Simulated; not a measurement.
**BO (doublet): PBE0, B3LYP over a scan of the distance B1–O2, 6-31G**

Aim: run BO (doublet) with these functionals over a scan of the distance B1–O2, and hold them against the top wave-function level at the same points.

Program: an electronic-structure code, Gaussian basis. Level of theory: 6-31G, all electrons in the functionals. These are calculated values, not measurements.

To be run: PBE0, B3LYP, at 0.963 Å; 1.077 Å; 1.201 Å; 1.348 Å; 1.497 Å; 1.649 Å; 1.968 Å; 2.180 Å; 2.703 Å; 3.197 Å; 4.023 Å.

22 further runs of the same task are left out: 4 for a known fault of the program, 15 that didn't finish, 3 set aside as unsound or not needed.

**1. The geometry**

The geometry derives from a PBE0/def2-TZVP stationary point (not a proven minimum). One bond is set to the value named and the two fragments are kept rigid.

2 atoms, charge 0, spin multiplicity 2.

Atoms are counted from 1 here; the program's logs count them from 0.

Bond lengths: B1–O2 1.201 Å.

As a file:

```
atom    x (Å)    y (Å)    z (Å)
  B1  0.00000  0.00000  0.00000
  O2  0.00000  0.00000  1.20058
```

No dispersion term is added. B3LYP takes the VWN-RPA correlation.

The geometry shown and the zero of energy belong to the point 1.201 Å. The yardstick, FCI, and other wave-function levels (R restricted, U unrestricted, valence and pair active spaces) come from earlier runs.

**2. PBE0, 0.963 Å**

Contents of in.yaml:

```yaml
crystal:
  periodic: [false, false, false]
  atoms:
    - {symbol: B, position_ang: [0.000000, 0.000000, 0.000000]}
    - {symbol: O, position_ang: [0.000000, 0.000000, 0.963000]}
basis:
  gaussian: {orbitals: 6-31G}
magnetization: {spin_polarized: true, initial_magnetization: 1}
hamiltonian: {xc: {name: PBE0}}
output: {orbitals: {seedname: orbitals}}
```

On the command line:

```bash
dft run in.yaml --threads 1 --pin off --events-out ev --progress --plain --max-ram 2393MiB
```

Standard output:

```text
Functional definition: PBE0
  name "PBE0"
  cite "Adamo & Barone, J. Chem. Phys. 110, 6158 (1999) doi:10.1063/1.478522"
  cite "Perdew, Burke & Ernzerhof, Phys. Rev. Lett. 77, 3865 (1996) doi:10.1103/PhysRevLett.77.3865"
  parent pbe
  parameter a = 0.25
  parameter kappa = 0.804
  parameter beta = 0.06672455060314922
  exchange = (1 - a)*pbe_x(kappa = kappa, mu = beta*pi^2/3) + a*exact_x
  correlation = pbe_c(beta = beta)
202 factors; integrals over basis functions are off by at most 1.4e-4 eV
mean field evaluation 1: about -2706.6890 eV, gradient 4.1e1 eV
mean field evaluation 2: about -2678.5320 eV, gradient 9.1e1 eV
mean field evaluation 4: about -2712.5752 eV, gradient 9.9e-1 eV
mean field evaluation 8: about -2712.5869 eV, gradient 1.3e-2 eV
a density is far from that of the atoms, so the factors are made again for it
221 factors; integrals over basis functions are off by at most 2.9e-5 eV
mean field evaluation 16: about -2712.5851 eV, gradient 9.0e-2 eV
mean field -2712.58694524 eV, -99.6857315802 hartree, gradient 1.8e-5 eV, S^2 0.757610; 0 other end points of the search recorded, 0 dependent functions left out
reference -2712.58695783 eV, -99.6857320428 hartree; 7, 6 occupied and 11, 12 virtual orbitals, 221 factors
Total energy: -2712.58695783 eV, -99.6857320428 hartree
```

Run time: 0.51 s. Hardware: 1 thread of Arm Neoverse V1, shared host.

From the report: ⟨S²⟩ of the determinant 0.758 (pure doublet: 0.75).

**3. PBE0, 1.077 Å**

in.yaml, as its differences from that of step 2:

```diff
@@ -4,3 +4,3 @@
     - {symbol: B, position_ang: [0.000000, 0.000000, 0.000000]}
-    - {symbol: O, position_ang: [0.000000, 0.000000, 0.963000]}
+    - {symbol: O, position_ang: [0.000000, 0.000000, 1.077000]}
 basis:
```

Same command.

Standard output, cut to the lines that bear on the results:

```text
Functional definition: PBE0
  name "PBE0"
  cite "Adamo & Barone, J. Chem. Phys. 110, 6158 (1999) doi:10.1063/1.478522"
  cite "Perdew, Burke & Ernzerhof, Phys. Rev. Lett. 77, 3865 (1996) doi:10.1103/PhysRevLett.77.3865"
  parent pbe
[...]
201 factors; integrals over basis functions are off by at most 1.5e-4 eV
[...]
a density is far from that of the atoms, so the factors are made again for it
218 factors; integrals over basis functions are off by at most 4.4e-5 eV
[...]
mean field -2716.42444651 eV, -99.8267571505 hartree, gradient 1.7e-5 eV, S^2 0.760999; 0 other end points of the search recorded, 0 dependent functions left out
reference -2716.42445909 eV, -99.8267576130 hartree; 7, 6 occupied and 11, 12 virtual orbitals, 218 factors
Total energy: -2716.42445909 eV, -99.8267576130 hartree
```

Wall time 0.54 s (1 thread of Arm Neoverse V1, shared host).

From the report: ⟨S²⟩ of the determinant 0.761 (pure doublet: 0.75).

**4. PBE0, 1.201 Å**

Contents of in.yaml:

```yaml
crystal:
  periodic: [false, false, false]
  atoms:
    - {symbol: B, position_ang: [0.000000, 0.000000, 0.000000]}
    - {symbol: O, position_ang: [0.000000, 0.000000, 1.200581]}
basis:
  gaussian: {orbitals: 6-31G}
magnetization: {spin_polarized: true, initial_magnetization: 1}
hamiltonian: {xc: {name: PBE0}}
output: {forces: true, orbitals: {seedname: orbitals}}
```

Launched as before.

Standard output, cut to the lines that bear on the results:

```text
Functional definition: PBE0
  name "PBE0"
  cite "Adamo & Barone, J. Chem. Phys. 110, 6158 (1999) doi:10.1063/1.478522"
  cite "Perdew, Burke & Ernzerhof, Phys. Rev. Lett. 77, 3865 (1996) doi:10.1103/PhysRevLett.77.3865"
  parent pbe
[...]
201 factors; integrals over basis functions are off by at most 1.1e-4 eV
[...]
mean field -2717.62013758 eV, -99.8706979869 hartree, gradient 4.3e-5 eV, S^2 0.766108; 0 other end points of the search recorded, 0 dependent functions left out
[...]
reference -2717.62015036 eV, -99.8706984566 hartree; 7, 6 occupied and 11, 12 virtual orbitals, 201 factors
Total energy: -2717.62015036 eV, -99.8706984566 hartree
Atom 0 at     0.000000     0.000000     0.000000 Å, force     0.000000    -0.000000    -2.101297 eV/Å
Atom 1 at     0.000000     0.000000     1.200581 Å, force    -0.000000     0.000000     2.101297 eV/Å
Dipole moment:    -0.000000     0.000000    -0.476621 e Å
```

Wall time 0.42 s (1 thread of Arm Neoverse V1, shared host).

From the report: ⟨S²⟩ of the determinant 0.766 (pure doublet: 0.75).

**5. PBE0, 1.348 Å**

Contents of in.yaml:

```yaml
crystal:
  periodic: [false, false, false]
  atoms:
    - {symbol: B, position_ang: [0.000000, 0.000000, 0.000000]}
    - {symbol: O, position_ang: [0.000000, 0.000000, 1.348000]}
basis:
  gaussian: {orbitals: 6-31G}
magnetization: {spin_polarized: true, initial_magnetization: 1}
hamiltonian: {xc: {name: PBE0}}
output: {orbitals: {seedname: orbitals}}
```

The command is unchanged.

Standard output:

```text
Functional definition: PBE0
  name "PBE0"
  cite "Adamo & Barone, J. Chem. Phys. 110, 6158 (1999) doi:10.1063/1.478522"
  cite "Perdew, Burke & Ernzerhof, Phys. Rev. Lett. 77, 3865 (1996) doi:10.1103/PhysRevLett.77.3865"
  parent pbe
  parameter a = 0.25
  parameter kappa = 0.804
  parameter beta = 0.06672455060314922
  exchange = (1 - a)*pbe_x(kappa = kappa, mu = beta*pi^2/3) + a*exact_x
  correlation = pbe_c(beta = beta)
201 factors; integrals over basis functions are off by at most 1.3e-4 eV
mean field evaluation 1: about -2710.8154 eV, gradient 3.8e1 eV
mean field evaluation 2: about -2627.2714 eV, gradient 1.3e2 eV
mean field evaluation 4: about -2717.1548 eV, gradient 8.6e-1 eV
mean field evaluation 8: about -2717.1722 eV, gradient 3.9e-2 eV
mean field evaluation 16: about -2717.1723 eV, gradient 2.1e-5 eV
mean field -2717.17228388 eV, -99.8542396669 hartree, gradient 2.1e-5 eV, S^2 0.773869; 0 other end points of the search recorded, 0 dependent functions left out
reference -2717.17229722 eV, -99.8542401574 hartree; 7, 6 occupied and 11, 12 virtual orbitals, 201 factors
Total energy: -2717.17229722 eV, -99.8542401574 hartree
```

Wall time 0.34 s (1 thread of Arm Neoverse V1, shared host).

From the report: ⟨S²⟩ of the determinant 0.774 (pure doublet: 0.75).

From 1.201 Å: +43.2 kJ/mol.

Orbitals, density, ELF and potential are computed afterwards from the orbital file.

Frontier orbitals at PBE0/6-31G (alpha spin), with the share of their density that lies nearest to each atom:

```
orbital  energy (eV)           lies on
 HOMO-1        -9.79  O2 72 %; B1 28 %
   HOMO        -9.79  O2 72 %; B1 28 %
   LUMO        -1.02  B1 72 %; O2 28 %
```

ELF in a plane through or near 2 of the atoms.

Ten even steps from '0' (0.00) to '9' (0.93):
```
0000000000000000000000000000
0000000000000000000000000000
0000000011100000000000000000
0000012344321111111000000000
0000124565432212222100000000
0000347776654434454321000000
0002578987766666777642000000
0014789997657778898854100000
0014889983214688789865210000
0015899981582586257975210000
0015899971592486257975210000
0014889982104688789865210000
0013789997547777888754100000
0002578887766666777642000000
0000347776654434454321000000
0000124565432211222100000000
0000012344321111111000000000
0000000011100000000000000000
0000000000000000000000000000
0000000000000000000000000000
```
The map spans 6.5 Å across and 5.2 Å up, centred on the molecule. Atoms in the plane (x, y in Å): B1 (-0.7, 0.0), O2 (0.7, 0.0).

log10 of the density (e/Å³) in the same plane.

Ten even steps from '0' (-4.0) to '9' (1.2):
```
0000000001110000000000000000
0000001112222111110000000000
0000112223333322222110000000
0001223333444444333322000000
0012233344444444444332100000
0112334455555555555443220000
0123345556666666666554321000
1223445566667777777655432000
1223455667787788888765432000
1223456677998788998765442100
1233456677998888999866442100
1223455667777788888765432000
1223445566667777777655432000
0123345556666666666554321000
0112334455555555555443220000
0011233344444444444332100000
0001223334444444433322100000
0000112223333322222110000000
0000001112221111110000000000
0000000000000000000000000000
```
The map spans 6.5 Å across and 5.2 Å up, centred on the molecule. Atoms in the plane (x, y in Å): B1 (-0.7, 0.0), O2 (0.7, 0.0).

On the surface of density 0.002 e/bohr³ the electrostatic potential runs from -1.65 V near O2 to 1.50 V near B1.

The spin density lies nearest to B1 86 %; O2 14 % (beta excess).

**6. PBE0, 1.497 Å**

Contents of in.yaml:

```yaml
crystal:
  periodic: [false, false, false]
  atoms:
    - {symbol: B, position_ang: [0.000000, 0.000000, 0.000000]}
    - {symbol: O, position_ang: [0.000000, 0.000000, 1.497000]}
basis:
  gaussian: {orbitals: 6-31G}
magnetization: {spin_polarized: true, initial_magnetization: 1}
hamiltonian: {xc: {name: PBE0}}
output: {forces: true, orbitals: {seedname: orbitals}}
```

Launched as before.

Standard output, cut to the lines that bear on the results:

```text
Functional definition: PBE0
  name "PBE0"
  cite "Adamo & Barone, J. Chem. Phys. 110, 6158 (1999) doi:10.1063/1.478522"
  cite "Perdew, Burke & Ernzerhof, Phys. Rev. Lett. 77, 3865 (1996) doi:10.1103/PhysRevLett.77.3865"
  parent pbe
[...]
201 factors; integrals over basis functions are off by at most 1.3e-4 eV
[...]
mean field -2715.91381795 eV, -99.8079918970 hartree, gradient 2.5e-6 eV, S^2 0.777433; 0 other end points of the search recorded, 0 dependent functions left out
[...]
reference -2715.91383176 eV, -99.8079924048 hartree; 7, 6 occupied and 11, 12 virtual orbitals, 201 factors
Total energy: -2715.91383176 eV, -99.8079924048 hartree
Atom 0 at     0.000000     0.000000     0.000000 Å, force     0.000000    -0.000000     9.468178 eV/Å
Atom 1 at     0.000000     0.000000     1.497000 Å, force    -0.000000     0.000000    -9.468178 eV/Å
Dipole moment:    -0.000000     0.000000    -0.594817 e Å
```

It took 0.42 s on 1 thread of Arm Neoverse V1, shared host.

From the report: ⟨S²⟩ of the determinant 0.777 (pure doublet: 0.75).

From 1.201 Å: +164.6 kJ/mol.

**7. PBE0, 1.649 Å**

Contents of in.yaml:

```yaml
crystal:
  periodic: [false, false, false]
  atoms:
    - {symbol: B, position_ang: [0.000000, 0.000000, 0.000000]}
    - {symbol: O, position_ang: [0.000000, 0.000000, 1.649000]}
basis:
  gaussian: {orbitals: 6-31G}
magnetization: {spin_polarized: true, initial_magnetization: 1}
hamiltonian: {xc: {name: PBE0}}
output: {orbitals: {seedname: orbitals}}
```

The command is unchanged.

Standard output:

```text
Functional definition: PBE0
  name "PBE0"
  cite "Adamo & Barone, J. Chem. Phys. 110, 6158 (1999) doi:10.1063/1.478522"
  cite "Perdew, Burke & Ernzerhof, Phys. Rev. Lett. 77, 3865 (1996) doi:10.1103/PhysRevLett.77.3865"
  parent pbe
  parameter a = 0.25
  parameter kappa = 0.804
  parameter beta = 0.06672455060314922
  exchange = (1 - a)*pbe_x(kappa = kappa, mu = beta*pi^2/3) + a*exact_x
  correlation = pbe_c(beta = beta)
201 factors; integrals over basis functions are off by at most 1.6e-4 eV
mean field evaluation 1: about -2705.4687 eV, gradient 4.2e1 eV
mean field evaluation 2: about -2552.4306 eV, gradient 1.4e2 eV
mean field evaluation 4: about -2714.4477 eV, gradient 2.7e0 eV
mean field evaluation 8: about -2714.4792 eV, gradient 9.3e-2 eV
mean field evaluation 16: about -2714.4793 eV, gradient 4.5e-4 eV
mean field -2714.47934123 eV, -99.7552758499 hartree, gradient 1.4e-5 eV, S^2 0.766636; 3 other end points of the search recorded, 0 dependent functions left out
reference -2714.47935504 eV, -99.7552763574 hartree; 7, 6 occupied and 11, 12 virtual orbitals, 201 factors
Total energy: -2714.47935504 eV, -99.7552763574 hartree
```

It took 0.48 s on 1 thread of Arm Neoverse V1, shared host.

From the report: ⟨S²⟩ of the determinant 0.767 (pure doublet: 0.75).

From 1.201 Å: +303.0 kJ/mol.

The fields below are evaluated on a grid from the run's orbitals.

Frontier orbitals at PBE0/6-31G (alpha spin), with the share of their density that lies nearest to each atom:

```
orbital  energy (eV)           lies on
 HOMO-1        -8.80  O2 83 %; B1 17 %
   HOMO        -8.80  O2 83 %; B1 17 %
   LUMO        -2.38  B1 79 %; O2 21 %
```

ELF in a plane through or near 2 of the atoms.

Ten even steps from ' ' (0.00) to '@' (0.97):
```
                                                        
                                                        
              ....::....                                
          ..::==++++==::::............                  
        ..--==******++----::..::::::::..                
        --**##%%%%####++==----====++====::..            
      ::++%%%%@@@@%%####**++++**######**==::..          
      ==##@@@@@@@@%%****##****##%%%%%%%%++--..          
    ..++%%@@@@@@##--..::--##########%%%%**--::          
    ..++%%@@@@@@++..@@++..####++::--**%%**--::          
    ..++%%@@@@@@++..@@**..####==::==++%%**--::          
    ..++%%@@@@@@**--  ..--######%%##%%%%**--::          
      ==##@@@@@@@@%%++++##****##%%%%%%##++--..          
      ::++%%%%@@@@%%####**++++**######**==::..          
        --**##%%%%####++==----====++====::              
        ..--==******++----....::::::::..                
          ..::==++++==::::............                  
              ..........                                
                                                        
                                                        
```
The map spans 6.8 Å across and 5.2 Å up, centred on the molecule. Atoms in the plane (x, y in Å): B1 (-0.8, 0.0), O2 (0.8, 0.0).

On the surface of density 0.002 e/bohr³ the electrostatic potential runs from -1.42 V near O2 to 1.57 V near B1.

The spin density lies nearest to B1 67 %; O2 33 %.

**8. PBE0, 1.968 Å**

Contents of in.yaml:

```yaml
crystal:
  periodic: [false, false, false]
  atoms:
    - {symbol: B, position_ang: [0.000000, 0.000000, 0.000000]}
    - {symbol: O, position_ang: [0.000000, 0.000000, 1.968000]}
basis:
  gaussian: {orbitals: 6-31G}
magnetization: {spin_polarized: true, initial_magnetization: 1}
hamiltonian: {xc: {name: PBE0}}
output: {forces: true, orbitals: {seedname: orbitals}}
```

Launched as before.

Standard output, cut to the lines that bear on the results:

```text
Functional definition: PBE0
  name "PBE0"
  cite "Adamo & Barone, J. Chem. Phys. 110, 6158 (1999) doi:10.1063/1.478522"
  cite "Perdew, Burke & Ernzerhof, Phys. Rev. Lett. 77, 3865 (1996) doi:10.1103/PhysRevLett.77.3865"
  parent pbe
[...]
201 factors; integrals over basis functions are off by at most 1.8e-4 eV
[...]
mean field -2712.92776375 eV, -99.6982564292 hartree, gradient 2.4e-5 eV, S^2 0.769697; 6 other end points of the search recorded, 0 dependent functions left out
[...]
reference -2712.92777667 eV, -99.6982569042 hartree; 7, 6 occupied and 11, 12 virtual orbitals, 201 factors
Total energy: -2712.92777667 eV, -99.6982569042 hartree
Atom 0 at     0.000000     0.000000     0.000000 Å, force     0.000000     0.000000     4.068026 eV/Å
Atom 1 at     0.000000     0.000000     1.968000 Å, force    -0.000000    -0.000000    -4.068026 eV/Å
Dipole moment:    -0.000000    -0.000000    -0.401933 e Å
```

It took 0.99 s on 1 thread of Arm Neoverse V1, shared host.

From the report: ⟨S²⟩ of the determinant 0.770 (pure doublet: 0.75).

From 1.201 Å: +452.7 kJ/mol.

**9. PBE0, 2.180 Å**

in.yaml, as its differences from that of step 8:

```diff
@@ -4,3 +4,3 @@
     - {symbol: B, position_ang: [0.000000, 0.000000, 0.000000]}
-    - {symbol: O, position_ang: [0.000000, 0.000000, 1.968000]}
+    - {symbol: O, position_ang: [0.000000, 0.000000, 2.180000]}
 basis:
```

The command is unchanged.

Standard output, cut to the lines that bear on the results:

```text
Functional definition: PBE0
  name "PBE0"
  cite "Adamo & Barone, J. Chem. Phys. 110, 6158 (1999) doi:10.1063/1.478522"
  cite "Perdew, Burke & Ernzerhof, Phys. Rev. Lett. 77, 3865 (1996) doi:10.1103/PhysRevLett.77.3865"
  parent pbe
[...]
201 factors; integrals over basis functions are off by at most 1.9e-4 eV
[...]
mean field -2712.10615070 eV, -99.6680627065 hartree, gradient 1.5e-5 eV, S^2 0.816974; 7 other end points of the search recorded, 0 dependent functions left out
[...]
reference -2712.10616345 eV, -99.6680631752 hartree; 7, 6 occupied and 11, 12 virtual orbitals, 201 factors
Total energy: -2712.10616345 eV, -99.6680631752 hartree
Atom 0 at     0.000000     0.000000     0.000000 Å, force    -0.000000     0.000000     3.620278 eV/Å
Atom 1 at     0.000000     0.000000     2.180000 Å, force     0.000000    -0.000000    -3.620278 eV/Å
Dipole moment:    -0.000000    -0.000000    -0.550011 e Å
```

Wall time 1.2 s (1 thread of Arm Neoverse V1, shared host).

From the report: ⟨S²⟩ of the determinant 0.817 (pure doublet: 0.75).

From 1.201 Å: +532.0 kJ/mol.

**10. PBE0, 2.703 Å**

Contents of in.yaml:

```yaml
crystal:
  periodic: [false, false, false]
  atoms:
    - {symbol: B, position_ang: [0.000000, 0.000000, 0.000000]}
    - {symbol: O, position_ang: [0.000000, 0.000000, 2.703000]}
basis:
  gaussian: {orbitals: 6-31G}
magnetization: {spin_polarized: true, initial_magnetization: 1}
hamiltonian: {xc: {name: PBE0}}
output: {orbitals: {seedname: orbitals}}
```

Same command.

Standard output, cut to the lines that bear on the results:

```text
Functional definition: PBE0
  name "PBE0"
  cite "Adamo & Barone, J. Chem. Phys. 110, 6158 (1999) doi:10.1063/1.478522"
  cite "Perdew, Burke & Ernzerhof, Phys. Rev. Lett. 77, 3865 (1996) doi:10.1103/PhysRevLett.77.3865"
  parent pbe
[...]
201 factors; integrals over basis functions are off by at most 2.4e-4 eV
[...]
mean field -2710.80705406 eV, -99.6203217857 hartree, gradient 7.3e-6 eV, S^2 1.313998; 10 other end points of the search recorded, 0 dependent functions left out
reference -2710.80706675 eV, -99.6203222520 hartree; 7, 6 occupied and 11, 12 virtual orbitals, 201 factors
Total energy: -2710.80706675 eV, -99.6203222520 hartree
```

Run time: 1.9 s. Hardware: 1 thread of Arm Neoverse V1, shared host.

From the report: ⟨S²⟩ of the determinant 1.314 (pure doublet: 0.75). The determinant is far from a pure spin state, so its energy mixes those of several spin states (harmless only where they are near-degenerate, as at dissociation).

From 1.201 Å: +657.4 kJ/mol.

**11. PBE0, 3.197 Å**

in.yaml, as its differences from that of step 10:

```diff
@@ -4,3 +4,3 @@
     - {symbol: B, position_ang: [0.000000, 0.000000, 0.000000]}
-    - {symbol: O, position_ang: [0.000000, 0.000000, 2.703000]}
+    - {symbol: O, position_ang: [0.000000, 0.000000, 3.197000]}
 basis:
```

The command is unchanged.

Standard output, cut to the lines that bear on the results:

```text
Functional definition: PBE0
  name "PBE0"
  cite "Adamo & Barone, J. Chem. Phys. 110, 6158 (1999) doi:10.1063/1.478522"
  cite "Perdew, Burke & Ernzerhof, Phys. Rev. Lett. 77, 3865 (1996) doi:10.1103/PhysRevLett.77.3865"
  parent pbe
[...]
201 factors; integrals over basis functions are off by at most 3.3e-4 eV
[...]
mean field -2710.34531343 eV, -99.6033531304 hartree, gradient 1.9e-6 eV, S^2 1.548002; 8 other end points of the search recorded, 0 dependent functions left out
reference -2710.34532692 eV, -99.6033536262 hartree; 7, 6 occupied and 11, 12 virtual orbitals, 201 factors
Total energy: -2710.34532692 eV, -99.6033536262 hartree
```

Run time: 1.8 s. Hardware: 1 thread of Arm Neoverse V1, shared host.

From the report: ⟨S²⟩ of the determinant 1.548 (pure doublet: 0.75). The determinant is far from a pure spin state, so its energy mixes those of several spin states (harmless only where they are near-degenerate, as at dissociation).

From 1.201 Å: +701.9 kJ/mol.

**12. PBE0, 4.023 Å**

Contents of in.yaml:

```yaml
crystal:
  periodic: [false, false, false]
  atoms:
    - {symbol: B, position_ang: [0.000000, 0.000000, 0.000000]}
    - {symbol: O, position_ang: [0.000000, 0.000000, 4.023000]}
basis:
  gaussian: {orbitals: 6-31G}
magnetization: {spin_polarized: true, initial_magnetization: 1}
hamiltonian: {xc: {name: PBE0}}
output: {forces: true, orbitals: {seedname: orbitals}}
```

Same command.

Standard output, cut to the lines that bear on the results:

```text
Functional definition: PBE0
  name "PBE0"
  cite "Adamo & Barone, J. Chem. Phys. 110, 6158 (1999) doi:10.1063/1.478522"
  cite "Perdew, Burke & Ernzerhof, Phys. Rev. Lett. 77, 3865 (1996) doi:10.1103/PhysRevLett.77.3865"
  parent pbe
[...]
201 factors; integrals over basis functions are off by at most 3.7e-4 eV
[...]
mean field -2710.06271383 eV, -99.5929677868 hartree, gradient 4.9e-6 eV, S^2 1.692556; 4 other end points of the search recorded, 0 dependent functions left out
[...]
reference -2710.06272854 eV, -99.5929683275 hartree; 7, 6 occupied and 11, 12 virtual orbitals, 201 factors
Total energy: -2710.06272854 eV, -99.5929683275 hartree
Atom 0 at     0.000000     0.000000     0.000000 Å, force    -0.000000    -0.000000     0.159693 eV/Å
Atom 1 at     0.000000     0.000000     4.023000 Å, force     0.000000     0.000000    -0.159693 eV/Å
Dipole moment:     0.000000     0.000000    -0.210500 e Å
```

It took 0.96 s on 1 thread of Arm Neoverse V1, shared host.

From the report: ⟨S²⟩ of the determinant 1.693 (pure doublet: 0.75). The determinant is far from a pure spin state, so its energy mixes those of several spin states (harmless only where they are near-degenerate, as at dissociation).

From 1.201 Å: +729.2 kJ/mol.

(Continued in part 2 of 2.)
